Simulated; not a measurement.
With DFT-LDA with PAW potentials, Cr in the bcc (W type) structure (Im-3m) relaxes to a = 2.788 Å.

Electronic character: metallic (no gap). The magnetic state found is non-magnetic (starting moments vanished).

Measured, for comparison: a (Å) 2.877 [static lattice; 0 K; as given in H. Levämäki, M. P. J. Punkkinen, K. Kokko et al., Physical Review B (2014), arXiv:1402.3671] against 2.788. The calculation is for a static lattice.

The LDA relaxation kept the symmetry of its start. The workflow began spin-polarised and lost its moments. Textbook magnetic order: a spin-density-wave antiferromagnet.

Potentials: the earlier of the program's two PAW sets. The files were generated under PBE; for other functionals the program regenerates the frozen cores, and for LDA and PBEsol the local potential too.
